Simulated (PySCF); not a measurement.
# doublet [N2H4]+: levels of theory compared

Wanted: a comparison of 6 runs (U-r2SCAN/cc-pVTZ, U-revPBE/cc-pVTZ, U-wB97X/cc-pVTZ, UCAM-B3LYP/cc-pVTZ, UPBE/cc-pVTZ, UTPSS/cc-pVTZ) of doublet [N2H4]+. The job is set up through a Python script.

Program for the calculation: PySCF 2.14.0.

2 further runs of the same task are left out: 2 set aside as unsound or not needed. Runs told in other sessions of the task aren't counted.

**1. The system as given**

[N2H4]+ has 6 atoms, charge +1, and is taken as a doublet. As SMILES of the parent species, `NN`. The coordinates come from a PBE0-D4/def2-TZVP relaxation. This is one conformer, not always the lowest. That shape belongs to the parent species and isn't relaxed for this state.

Bond lengths: N1–N2 1.415 Å, N1–H3 1.014 Å, N1–H4 1.011 Å, N2–H5 1.014 Å, N2–H6 1.011 Å. Angles: N1–N2–H5 112.7°, N1–N2–H6 108.2°, N2–N1–H3 112.7°, N2–N1–H4 108.2°, H5–N2–H6 108.3°, H3–N1–H4 108.3°.

**2. The energy at U-r2SCAN/cc-pVTZ (run 1)**

Input file calc.py:

```python
from pyscf import gto, dft

molecule = gto.M(
    atom=[
    ('N', (-0.135100, -0.701700, 0.195900)),
    ('N', (0.447300, 0.583800, 0.089900)),
    ('H', (-1.076200, -0.737600, -0.180500)),
    ('H', (0.438700, -1.352200, -0.322700)),
    ('H', (0.103900, 1.104700, -0.709700)),
    ('H', (0.221500, 1.102900, 0.927100)),
],
    verbose=4,
    basis='cc-pvtz',
    charge=1,
    max_memory=1860,
    spin=1,
)

mf = dft.UKS(molecule, xc='r2scan')
mf.grids.level = 5
mf.conv_tol = 1e-10
mf.kernel()
if not mf.converged:
    mf = mf.newton().run(mf.mo_coeff, mf.mo_occ)

etot = mf.e_tot
print(f'total energy: {etot:.8f} hartree')
```

On the command line:

```console
$ OMP_NUM_THREADS=1 python calc.py
```

What it wrote:

```text
PySCF version 2.14.0

[... 115 lines left out ...]
SCF not converged.
SCF energy = -111.486716011601 after 50 cycles  <S^2> = 0.75569426  2S+1 = 2.0056862
[... 26 lines left out ...]
becke partition: Becke, JCP 88, 2547 (1988); DOI:10.1063/1.454033
pruning grids: <function nwchem_prune>
grids dens level: 5
symmetrized grids: False
atomic radii adjust function: <function treutler_atomic_radii_adjust>
small_rho_cutoff = 0
******** <class 'pyscf.dft.uks.UKS'> Newton solver flags ********
SCF tol = 1e-10
conv_tol_grad = None
max. SCF cycles = 50
direct_scf = True
direct_scf_tol = 1e-13
max_cycle_inner = 12
max_stepsize = 0.05
ah_start_tol = 1e+09
ah_level_shift = 0
ah_conv_tol = 1e-12
ah_lindep = 1e-14
ah_start_cycle = 1
ah_max_cycle = 40
ah_grad_trust_region = 2.5
kf_interval = 4
kf_trust_region = 5
canonicalization = True
Set conv_tol_grad to 1e-05
[... the frontier-level lines of each cycle are left out ...]
Initial guess E= -111.486716011601  |g|= 6.26701e-05
macro= 0  E= -111.486716013396  delta_E= -1.79469e-09  |g|= 6.26701e-05  1 KF 3 JK
macro= 1  E= -111.486716013396  delta_E= -1.98952e-13  |g|= 2.77163e-06  1 KF 2 JK
Canonicalize SCF orbitals
macro X = 2  E=-111.486716013396  |g|= 2.77163e-06  total 3 KF 8 JK
converged SCF energy = -111.486716013396  <S^2> = 0.75569426  2S+1 = 2.0056862
total energy: -111.48671601 hartree
```

Run time: 2.3 min. Hardware: 1 thread of Arm Neoverse V1, shared host; peak memory 0.98 GiB.

**3. The energy at U-revPBE/cc-pVTZ (run 2)**

Input file run.py:

```python
from pyscf import gto, dft

mol = gto.M(
    atom='''
N     -0.255302    -1.326021     0.370197
N      0.845274     1.103222     0.169886
H     -2.033723    -1.393862    -0.341096
H      0.829023    -2.555288    -0.609815
H      0.196343     2.087580    -1.341139
H      0.418574     2.084179     1.751965
''',
    verbose=3,
    basis='cc-pvtz',
    unit='bohr',
    spin=1,
    charge=1,
    max_memory=1860,
)

mf = dft.UKS(mol)
mf.xc = 'revpbe'
mf.grids.level = 5
mf.conv_tol = 1e-10
mf.kernel()
if not mf.converged:
    mf = mf.newton().run(mf.mo_coeff, mf.mo_occ)

e_tot = mf.e_tot
print('E = %.10f Eh' % e_tot)
```

On the command line:

```console
$ OMP_NUM_THREADS=1 python run.py
```

What it wrote:

```text
WARN: HOMO -0.284728791239173 >= LUMO -0.284728791239175

SCF not converged.
SCF energy = -111.526004725973 after 50 cycles  <S^2> = 0.75238746  2S+1 = 2.002386
converged SCF energy = -111.526004728402  <S^2> = 0.75238746  2S+1 = 2.002386
E = -111.5260047284 Eh
```

Run time: 48 s. Hardware: 1 thread of Arm Neoverse V1, shared host; peak memory 0.84 GiB.

Runs 3 to 5 aren't shown in full; the table further down has their settings and results.

**4. A single-point energy at UTPSS/cc-pVTZ (run 6)**

Input file mol.xyz:

```xyz
6

N     -0.135100    -0.701700     0.195900
N      0.447300     0.583800     0.089900
H     -1.076200    -0.737600    -0.180500
H      0.438700    -1.352200    -0.322700
H      0.103900     1.104700    -0.709700
H      0.221500     1.102900     0.927100
```

Input file calc.py:

```python
from pyscf import gto, dft

mol = gto.M(
    atom='mol.xyz',
    basis='cc-pvtz',
    max_memory=1860,
    verbose=4,
    spin=1,
    charge=1,
)

mf = dft.UKS(mol, xc='tpss')
mf.conv_tol = 1e-10
mf.grids.level = 5
mf.kernel()
if not mf.converged:
    mf = mf.newton().run(mf.mo_coeff, mf.mo_occ)

e_final = mf.e_tot
print('Final energy', e_final)
```

On the command line:

```console
$ OMP_NUM_THREADS=1 python calc.py
```

What it wrote:

```text
PySCF version 2.14.0

[... 101 lines left out ...]
SCF not converged.
SCF energy = -111.569200267786 after 50 cycles  <S^2> = 0.75337135  2S+1 = 2.0033685
[... 24 lines left out ...]
becke partition: Becke, JCP 88, 2547 (1988); DOI:10.1063/1.454033
pruning grids: <function nwchem_prune>
grids dens level: 5
symmetrized grids: False
atomic radii adjust function: <function treutler_atomic_radii_adjust>
small_rho_cutoff = 0
******** <class 'pyscf.dft.uks.UKS'> Newton solver flags ********
SCF tol = 1e-10
conv_tol_grad = None
max. SCF cycles = 50
direct_scf = True
direct_scf_tol = 1e-13
max_cycle_inner = 12
max_stepsize = 0.05
ah_start_tol = 1e+09
ah_level_shift = 0
ah_conv_tol = 1e-12
ah_lindep = 1e-14
ah_start_cycle = 1
ah_max_cycle = 40
ah_grad_trust_region = 2.5
kf_interval = 4
kf_trust_region = 5
canonicalization = True
Set conv_tol_grad to 1e-05
[... the frontier-level lines of each cycle are left out ...]
Initial guess E= -111.569200267786  |g|= 9.20368e-05
macro= 0  E= -111.569200271906  delta_E= -4.11995e-09  |g|= 9.20368e-05  1 KF 3 JK
macro= 1  E= -111.569200271906  delta_E= 2.84217e-13  |g|= 3.08795e-06  1 KF 2 JK
Canonicalize SCF orbitals
macro X = 2  E=-111.569200271906  |g|= 3.08795e-06  total 3 KF 8 JK
converged SCF energy = -111.569200271906  <S^2> = 0.75337135  2S+1 = 2.0033685
Final energy -111.56920027190614
```

It took 2 min on 1 thread of Arm Neoverse V1, shared host; peak memory 0.98 GiB.

**5. The series**

```
run               level  energy (Eh)  HOMO energy (eV)  LUMO energy (eV)   ⟨S²⟩  wall time
  1    U-r2SCAN/cc-pVTZ  -111.486716            -14.18            -13.70  0.756    2.3 min
  2    U-revPBE/cc-pVTZ  -111.526005            -14.07            -13.85  0.752       48 s
  3     U-wB97X/cc-pVTZ  -111.514272            -17.76            -10.38  0.755       43 s
  4  UCAM-B3LYP/cc-pVTZ  -111.494920            -16.72            -11.48  0.755       44 s
  5        UPBE/cc-pVTZ  -111.421182            -14.12            -13.92  0.752       47 s
  6       UTPSS/cc-pVTZ  -111.569200            -14.09            -13.73  0.753      2 min
```

**6. Results**

```
                                 quantity          value
                      run 6: total energy  -111.56920 Eh
run 6: HOMO energy (highest over α and β)      -14.09 eV
 run 6: LUMO energy (lowest over α and β)      -13.73 eV
                              run 6: ⟨S²⟩          0.753
```

In words: Totals of different functionals can't be ranked against each other. All runs together took 7.3 min, the longest 2.3 min.
